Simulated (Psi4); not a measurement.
# UMP2/2ZaPa-NR (density fitting, density fitting for correlation) run of H2O+ (SMILES [OH2+])

Aim: the electrostatic solvation energy at fixed shape (C-PCM, chloroform) of H2O+ at UMP2/2ZaPa-NR (density fitting, density fitting for correlation), from 2 runs. The job is set up through a Python script.

The results are computed with Psi4 1.11.

6 further runs of the same task are left out: 3 that didn't finish, 3 set aside as unsound or not needed.

**Experimental background.**

Rovibronic levels of the Ã⁺ state were measured by PFI-ZEKE photoelectron spectroscopy on a supersonic beam of water in rare gas [1]. Relative to the ground level of the cation, and with linear-molecule bending labels, the term values include 12493.9 ± 1.1 cm⁻¹ for an N = 1 level of Π(060), 13408.8 ± 1.1 cm⁻¹ for the 0₀₀ level of Σ(070) and 14334.4 ± 1.1 cm⁻¹ for the 1₁₁ level of Π(080), F₁ component [1]. These three agree within 1 cm⁻¹ with earlier experimental values tabulated in the same paper [1]. A level at 9920.5 ± 1.1 cm⁻¹ is assigned tentatively to 1₀₁ of Σ(030), from the only line observed and by analogy with Σ(070) [1]. All four levels contain several quanta of bending, so none of them gives the separation of the two potential minima; the matching calculation is one of rovibronic levels with Renner–Teller coupling, not a difference of static energies.

The geometry was retrieved by laser-induced electron diffraction (FT-LIED) on isolated molecules in a 3.2 µm laser field [2]. At 3.4 V/Å, Gaussian fits to the Fourier spectrum give an O–H distance of 1.24 ± 0.08 Å and an H–H distance of 2.04 ± 0.08 Å, from which the H–O–H angle is 111 ± 7° [2]. At 2.5, 3.1 and 3.8 V/Å the O–H distances are 1.14, 1.21 and 1.35 Å, with angles of 115, 117 and 109° [2]. The retrieved bond length rises with field, though the steps between neighbouring fields are comparable with the uncertainty quoted at 3.4 V/Å; the angles differ by little more than the uncertainty quoted at 3.4 V/Å. These are structures of the field-dressed cation: the usual field-free bond length is about 1.0 Å, so a calculation without the field should give a distinctly shorter bond.

Sources

[1] "High-resolution photoelectron-spectroscopic investigation of the H$_2$O$^+$ cation in its ${\mathrm {\tilde A^+}}$ electronic state" (2017, arXiv:1705.00974)
[2] "Imaging an isolated water molecule using a single electron wave packet" (2019, arXiv:1906.06998)

This is context; the session makes no direct comparison.

### Step 1. The system as given

H2O+: 3 atoms, total charge +1, spin state doublet. SMILES: `[OH2+]`. The shape is that of a GFN2-xTB optimisation.

Bond lengths: O1–H2 1.005 Å, O1–H3 1.005 Å. Angles: H2–O1–H3 120.7°.

### Step 2. The energy at UMP2/2ZaPa-NR (density fitting, density fitting for correlation)

The input, h2o.xyz:

```xyz
3
H2O
O     -0.257730     0.170410    -0.119700
H      0.490020     0.658280     0.340630
H     -0.232290    -0.828700    -0.220940
```

The input, job.py:

```python
import psi4

psi4.set_memory(1600000000)
psi4.set_num_threads(1)
psi4.core.set_output_file('run.log', False)

with open('h2o.xyz') as f:
    atoms = ''.join(f.readlines()[2:])
geom = psi4.geometry('1 2\n' + atoms + 'symmetry c1')

psi4.set_options({
    'reference': 'uhf',
    'scf_type': 'disk_df',
    'freeze_core': True,
    'mp2_type': 'df',
})

e_tot, wfn = psi4.energy('mp2/2ZaPa-NR', return_wfn=True)
print('E =', round(e_tot, 9))
```

The run is started by

```console
$ python job.py
```

run.log:

```text
[...]
  Running in c1 symmetry.
[...]
  Nuclear repulsion =    8.731733477257922
[...]
  Multiplicity = 2
[...]
  Nalpha       = 5
  Nbeta        = 4
[...]
    Number of basis functions: 30
[...]
   @DF-UHF iter   1:   -75.60800570183015   -1.97908e-01   8.25935e-03 DIIS/ADIIS
[...]
   @DF-UHF iter  11:   -75.64466778636951   -2.78533e-12   9.24739e-09 DIIS
[...]
   @S^2 Observed:                7.571109113E-01
[...]
    Orbital Energies [Eh]
    ---------------------
    Alpha Occupied:
       1A    -21.114787     2A     -1.872515     3A     -1.208236
       4A     -1.113014     5A     -1.053040
    Alpha Virtual:
       6A     -0.185161     7A     -0.117666     8A     -0.048327
       9A     -0.038370    10A     -0.015743    11A      0.020717
      12A      0.051997    13A      0.066602    14A      0.680258
      15A      0.703103    16A      0.913930    17A      0.922228
      18A      0.950160    19A      1.143660    20A      1.347394
      21A      1.477378    22A      1.544447    23A      1.555120
      24A      2.090191    25A      2.132961    26A      2.753508
[...]
  @DF-UHF Final Energy:   -75.64466778636951
   => Energetics <=
    Nuclear Repulsion Energy =              8.7317334772579223
    One-Electron Energy =                -117.4390131656037113
    Two-Electron Energy =                  33.0626119019762896
    Total Energy =                        -75.6446677863694958
  UHF NO Occupations:
  HONO-2 :    3  A 1.9990413
  HONO-1 :    4  A 1.9978210
[...]
 Multipole Moments:
 ------------------------------------------------------------------------------------
     Multipole            Electronic (a.u.)      Nuclear  (a.u.)        Total (a.u.)
 ------------------------------------------------------------------------------------
 L = 1.  Multiply by 2.5417464519 to convert [e a0] to [Debye]
 Dipole X            :          0.0754776            0.7082188            0.7836964
 Dipole Y            :         -0.0455910           -0.4276722           -0.4732632
 Dipole Z            :         -0.0000000           -0.0000000           -0.0000000
 Magnitude           :                                                    0.9155097
[...]
```

On the terminal:

```text
E = -75.798546365
```

Run time: 2.5 s. Hardware: 1 thread of Intel Xeon Platinum 8259CL at 2.50GHz (Skylake/Cascade Lake), shared host; peak memory 0.19 GiB.

### Step 3. A single-point energy at UMP2/2ZaPa-NR (density fitting, density fitting for correlation, C-PCM chloroform)

The input, job.py:

```python
import psi4

psi4.set_memory(1600000000)
psi4.set_num_threads(1)
psi4.core.set_output_file('output.dat', False)

geom = psi4.geometry("""
1 2
O     -0.257730     0.170410    -0.119700
H      0.490020     0.658280     0.340630
H     -0.232290    -0.828700    -0.220940
symmetry c1
""")

psi4.set_options({
    'basis': '2ZaPa-NR',
    'reference': 'uhf',
    'scf_type': 'disk_df',
    'freeze_core': True,
    'mp2_type': 'df',
    'pcm': True,
})
psi4.pcm_helper("""
  Units = Angstrom
  Medium {
    SolverType = CPCM
    Solvent = Chloroform
  }
  Cavity {
    Type = GePol
    RadiiSet = Bondi
    Scaling = True
    Area = 0.5
    Mode = Implicit
  }
""")

E = psi4.energy("mp2")
print(f'total energy {E:.8f} hartree = {E * 27.211386:.5f} eV')
for k, v in sorted(psi4.core.scalar_variables().items()):
    print(f'{k:45s} {v:18.10f}')
```

The run is started by

```console
$ python job.py
```

output.dat:

```text
[...]
  Running in c1 symmetry.
[...]
  Nuclear repulsion =    8.731733477257922
[...]
  Multiplicity = 2
[...]
  Nalpha       = 5
  Nbeta        = 4
[...]
    Number of basis functions: 30
[...]
   @DF-UHF iter   1:   -75.72185065550106   -3.11291e-01   8.02241e-03 ADIIS/DIIS
[...]
   @DF-UHF iter  11:   -75.75659890550602   -2.07478e-12   7.04812e-09 DIIS
[...]
   @S^2 Observed:                7.570767476E-01
[...]
    Orbital Energies [Eh]
    ---------------------
    Alpha Occupied:
       1A    -20.900431     2A     -1.657651     3A     -0.993370
       4A     -0.899466     5A     -0.842170
    Alpha Virtual:
       6A     -0.008461     7A      0.029889     8A      0.126749
       9A      0.128021    10A      0.157135    11A      0.187577
      12A      0.234786    13A      0.251592    14A      0.890055
      15A      0.912490    16A      1.120682    17A      1.131606
      18A      1.153632    19A      1.363756    20A      1.551588
      21A      1.694539    22A      1.757671    23A      1.772964
      24A      2.307399    25A      2.349714    26A      2.966997
[...]
  @DF-UHF Final Energy:   -75.75659890550602
   => Energetics <=
    Nuclear Repulsion Energy =              8.7317334772579223
    One-Electron Energy =                -117.4517351308946616
    Two-Electron Energy =                  33.0755828172245359
    PCM Polarization Energy =              -0.1121800690938240
    Total Energy =                        -75.7565989055060243
  UHF NO Occupations:
  HONO-2 :    3  A 1.9990597
[...]
 Multipole Moments:
 ------------------------------------------------------------------------------------
     Multipole            Electronic (a.u.)      Nuclear  (a.u.)        Total (a.u.)
 ------------------------------------------------------------------------------------
 L = 1.  Multiply by 2.5417464519 to convert [e a0] to [Debye]
 Dipole X            :          0.1098689            0.7082188            0.8180877
 Dipole Y            :         -0.0663601           -0.4276722           -0.4940323
 Dipole Z            :          0.0000000           -0.0000000            0.0000000
 Magnitude           :                                                    0.9556858
[...]
```

Standard output:

```text
total energy -75.91034780 hartree = -2065.62578 eV
CURRENT CORRELATION ENERGY                         -0.1537488956
CURRENT ENERGY                                    -75.9103478011
CURRENT REFERENCE ENERGY                          -75.7565989055
CUSTOM SCS-MP2 CORRELATION ENERGY                  -0.1535665248
CUSTOM SCS-MP2 TOTAL ENERGY                       -75.9101654303
DD SOLVATION ENERGY                                 0.0000000000
HF KINETIC ENERGY                                  75.5820940980
HF POTENTIAL ENERGY                              -151.3386930035
HF TOTAL ENERGY                                   -75.6444188364
MP2 CORRELATION ENERGY                             -0.1537488956
MP2 DOUBLES ENERGY                                 -0.1537488956
MP2 OPPOSITE-SPIN CORRELATION ENERGY               -0.1180579534
MP2 SAME-SPIN CORRELATION ENERGY                   -0.0356909422
MP2 SINGLES ENERGY                                 -0.0000000000
MP2 TOTAL ENERGY                                  -75.9103478011
NUCLEAR REPULSION ENERGY                            8.7317334773
ONE-ELECTRON ENERGY                              -117.4517351309
PCM POLARIZATION ENERGY                            -0.1121800691
PE ENERGY                                           0.0000000000
SCF ITERATION ENERGY                              -75.7565989055
SCF ITERATIONS                                     11.0000000000
SCF TOTAL ENERGY                                  -75.7565989055
SCS-MP2 CORRELATION ENERGY                         -0.1535665248
SCS-MP2 TOTAL ENERGY                              -75.9101654303
TWO-ELECTRON ENERGY                                33.0755828172
```

Run time: 2.7 s. Hardware: 1 thread of Intel Xeon Platinum 8259CL at 2.50GHz (Skylake/Cascade Lake), shared host; peak memory 0.2 GiB.

### Step 4. What came out

At UMP2/2ZaPa-NR (density fitting, density fitting for correlation), 1 core orbital frozen:

| quantity | value |
| --- | --- |
| gas phase: total energy | -75.79855 Eh |
| gas phase: HOMO energy (Hartree–Fock orbitals) (highest over α and β) | -27.22 eV |
| gas phase: LUMO energy (Hartree–Fock orbitals) (lowest over α and β) | -8.53 eV |
| gas phase: correlation energy (1 core orbital frozen) | -153.9 mEh |
| gas phase: ⟨S²⟩ of the reference determinant | 0.757 |
| C-PCM, chloroform: total energy | -75.91035 Eh |
| C-PCM, chloroform: HOMO energy (Hartree–Fock orbitals) (highest over α and β) | -21.49 eV |
| C-PCM, chloroform: LUMO energy (Hartree–Fock orbitals) (lowest over α and β) | -2.80 eV |
| C-PCM, chloroform: correlation energy (1 core orbital frozen) | -153.7 mEh |
| C-PCM, chloroform: solvent term in the energy | -294.5 kJ/mol |
| C-PCM, chloroform: ⟨S²⟩ of the reference determinant | 0.757 |
| energy change from gas to solvent at fixed shape | -3.042 eV |

The solvent model (C-PCM, chloroform) lowers the energy by 3.04 eV (−294 kJ/mol) at the same shape. It holds the electrostatic part alone, without cavity or dispersion terms.
